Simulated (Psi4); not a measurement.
# C2H5N (N-methylmethanimine): BLYP/aug-cc-pVDZ

Aim: the energy change on altering one bond length of C2H5N (N-methylmethanimine) at BLYP/aug-cc-pVDZ, from 2 runs. 

The calculation is run with Psi4 1.11.

**Measured values to compare with.**

NIST CCCBDB quotes, for the gas: dipole moment 1.53 D.

How close the calculation comes is told below.

**1. The structure to begin with**

The species is C2H5N (8 atoms), meant as a singlet with charge 0. SMILES: `C=NC`. Geometry: relaxed at PBE0-D4/def2-TZVP.

Bond lengths: C1–N2 1.257 Å, N2–C3 1.439 Å, C1–H4 1.100 Å, C1–H5 1.090 Å, C3–H6 1.100 Å, C3–H7 1.093 Å, C3–H8 1.093 Å. Angles: C1–N2–C3 117.9°, N2–C1–H4 123.2°, N2–C1–H5 119.4°, N2–C3–H6 113.7°, N2–C3–H7 109.0°, N2–C3–H8 109.1°, H4–C1–H5 117.3°, H6–C3–H7 109.1°, H6–C3–H8 109.1°, H7–C3–H8 106.7°.

**2. A single-point energy at BLYP/aug-cc-pVDZ**

Contents of c2h5n.xyz:

```xyz
8
C2H5N
C     -0.710300     0.748600    -0.789300
N      0.446000     0.313400    -0.558400
C      0.623700    -0.564000     0.568100
H     -1.585200     0.492200    -0.173900
H     -0.872600     1.413800    -1.636900
H     -0.302900    -0.759200     1.127700
H      1.036200    -1.514100     0.218000
H      1.365100    -0.130600     1.244700
```

Contents of job.py:

```python
import psi4

psi4.set_memory(1600000000)
psi4.set_num_threads(1)
psi4.set_output_file('output.dat', False)

with open('c2h5n.xyz') as f:
    atoms = ''.join(f.readlines()[2:])
m = psi4.geometry('0 1\n' + atoms + 'symmetry c1\nno_reorient\nno_com')

psi4.set_options({
    'basis': 'aug-cc-pVDZ',
    'reference': 'rks',
    'puream': True,
    'e_convergence': 1e-09,
    'd_convergence': 1e-08,
    'scf_type': 'pk',
    'dft_radial_points': 99,
    'dft_spherical_points': 590,
})

energy_value, wavefunction = psi4.energy("blyp", return_wfn=True)
psi4.oeprop(wavefunction, "MULLIKEN_CHARGES", "DIPOLE", "MAYER_INDICES", title="BLYP")
print('E =', round(energy_value, 9))
```

On the command line:

```
$ python job.py
```

output.dat:

```text
[...]
  Running in c1 symmetry.
[...]
  Nuclear repulsion =   72.513254301366899
[...]
  Multiplicity = 1
[...]
  Nalpha       = 12
  Nbeta        = 12
[...]
    Number of basis functions: 114
[...]
   @RKS iter   1:  -133.40134418527484   -1.00722e-01   8.25822e-03 DIIS/ADIIS
[...]
   @RKS iter  12:  -133.89311744297268   -5.00222e-12   3.46242e-09 DIIS
[...]
    Orbital Energies [Eh]
    ---------------------
    Doubly Occupied:
       1A    -14.029008     2A     -9.961008     3A     -9.945256
       4A     -0.843676     5A     -0.643558     6A     -0.521887
       7A     -0.428193     8A     -0.411205     9A     -0.388924
      10A     -0.333750    11A     -0.272155    12A     -0.214159
[...]
  @RKS Final Energy:  -133.89311744297268
   => Energetics <=
    Nuclear Repulsion Energy =             72.5132543013668993
    One-Electron Energy =                -322.7821207445385880
    Two-Electron Energy =                 135.9000933774869395
    DFT Exchange-Correlation Energy =     -19.5243443772879139
    Empirical Dispersion Energy =           0.0000000000000000
    VV10 Nonlocal Energy =                  0.0000000000000000
    Total Energy =                       -133.8931174429726809
[...]
 Multipole Moments:
 ------------------------------------------------------------------------------------
     Multipole            Electronic (a.u.)      Nuclear  (a.u.)        Total (a.u.)
 ------------------------------------------------------------------------------------
 L = 1.  Multiply by 2.5417464519 to convert [e a0] to [Debye]
 Dipole X            :         -4.6788893            4.2386557           -0.4402336
 Dipole Y            :         -5.4321725            5.2978472           -0.1343254
 Dipole Z            :          8.7362249           -8.4213755            0.3148494
 Magnitude           :                                                    0.5576550
[...]
  Mulliken Charges: (a.u.)
   Center  Symbol    Alpha    Beta     Spin     Total
       1     C     2.56130  2.56130  0.00000  0.87741
       2     N     3.56904  3.56904  0.00000 -0.13808
       3     C     2.39207  2.39207  0.00000  1.21587
       4     H     0.69936  0.69936  0.00000 -0.39872
       5     H     0.74494  0.74494  0.00000 -0.48988
       6     H     0.67316  0.67316  0.00000 -0.34631
       7     H     0.67975  0.67975  0.00000 -0.35949
       8     H     0.68040  0.68040  0.00000 -0.36080
   Total alpha = 12.00000, Total beta = 12.00000, Total charge =  0.00000
[...]
```

The script printed:

```text
E = -133.893117443
```

Wall time 29 s (1 thread of AMD EPYC 7B13 (Zen 3), shared host); peak memory 0.7 GiB.

**3. The distorted shape: energy and gradient at BLYP/aug-cc-pVDZ**

Contents of input.in:

```
memory 1600 mb

molecule {
  C     -0.579027     0.787071    -0.881637
  N      0.577273     0.351871    -0.650737
  C      0.754973    -0.525529     0.475763
  H     -1.585200     0.492200    -0.173900
  H     -0.741327     1.452271    -1.729237
  H     -0.171627    -0.720729     1.035363
  H      1.167473    -1.475629     0.125663
  H      1.496373    -0.092129     1.152363
  units angstrom
  symmetry c1
}

set globals {
  basis aug-cc-pVDZ
  puream true
  e_convergence 1e-09
  d_convergence 1e-08
  scf_type pk
  dft_radial_points 99
  dft_spherical_points 590
}

E, wfn = gradient("blyp", return_wfn=True)
oeprop(wfn, "MAYER_INDICES", "MULLIKEN_CHARGES", "QUADRUPOLE", title="BLYP")
```

On the command line:

```
$ psi4 -n 1 input.in input.out
```

input.out, shortened:

```text
[...]
  Running in c1 symmetry.
[...]
  Nuclear repulsion =   71.958024517231337
[...]
  Multiplicity = 1
[...]
  Nalpha       = 12
  Nbeta        = 12
[...]
    Number of basis functions: 114
[...]
   @RKS iter   1:  -133.37335003647433   -1.01594e-01   8.40468e-03 DIIS/ADIIS
[...]
   @RKS iter  12:  -133.88459507054398   -7.61702e-12   4.26372e-09 DIIS
[...]
  @RKS Final Energy:  -133.88459507054398
   => Energetics <=
    Nuclear Repulsion Energy =             71.9580245172313369
    One-Electron Energy =                -321.6832698644179800
    Two-Electron Energy =                 135.3134580181686601
    DFT Exchange-Correlation Energy =     -19.4728077415259868
    Empirical Dispersion Energy =           0.0000000000000000
    VV10 Nonlocal Energy =                  0.0000000000000000
    Total Energy =                       -133.8845950705439805
[...]
  -Total Gradient:
     Atom            X                  Y                   Z
    ------   -----------------  -----------------  -----------------
       1        0.057862454114     0.005415339477    -0.025183420319
       2       -0.014407854682     0.001810878893     0.002072397568
       3       -0.004460990702     0.004872336553    -0.005235668095
       4       -0.041689399346    -0.012746383288     0.030029332667
       5        0.004833394443    -0.005097057624     0.005363632428
       6        0.007764077197     0.001143617350    -0.003984654347
       7       -0.003667499629     0.007763567804     0.002511655345
       8       -0.006234525528    -0.003164494721    -0.005570220345
[...]
 Multipole Moments:
 ------------------------------------------------------------------------------------
     Multipole            Electronic (a.u.)      Nuclear  (a.u.)        Total (a.u.)
[...]
  Mulliken Charges: (a.u.)
   Center  Symbol    Alpha    Beta     Spin     Total
       1     C     2.75397  2.75397  0.00000  0.49206
       2     N     3.54007  3.54007  0.00000 -0.08014
       3     C     2.37912  2.37912  0.00000  1.24176
       4     H     0.54771  0.54771  0.00000 -0.09542
       5     H     0.74991  0.74991  0.00000 -0.49982
       6     H     0.67176  0.67176  0.00000 -0.34352
       7     H     0.67839  0.67839  0.00000 -0.35678
       8     H     0.67907  0.67907  0.00000 -0.35814
   Total alpha = 12.00000, Total beta = 12.00000, Total charge = -0.00000
[...]
```

Run time: 38 s. Hardware: 1 thread of AMD EPYC 7B13 (Zen 3), shared host; peak memory 0.69 GiB.

**4. Results**

Level: BLYP/aug-cc-pVDZ.

```
                                                         quantity          value
                                        first shape: total energy  -133.89312 Eh
                                       first shape: dipole moment         1.42 D
                                         first shape: HOMO energy       -5.83 eV
                                         first shape: LUMO energy       -1.42 eV
                                       first shape: HOMO–LUMO gap        4.41 eV
                                    distorted shape: total energy  -133.88460 Eh
                                   distorted shape: dipole moment         1.18 D
                                     distorted shape: HOMO energy       -5.95 eV
                                     distorted shape: LUMO energy       -1.44 eV
                                   distorted shape: HOMO–LUMO gap        4.51 eV
                        distorted shape: largest force on an atom     3.257 eV/Å
energy change with the C1–H4 bond stretched from 1.100 to 1.265 Å       0.232 eV
```

What this shows: With the C1–H4 bond stretched from 1.100 to 1.265 Å the energy rises by 0.23 eV (22.4 kJ/mol). The first shape isn't relaxed at this level, so the change isn't measured from a minimum. Mulliken charges (first shape) run from -0.49 on H5 to +1.22 on C3; in a basis this large or diffuse they mean little. The measured dipole moment is 1.53 D (NIST CCCBDB); the computed value is 0.11 D (7 %) too low.
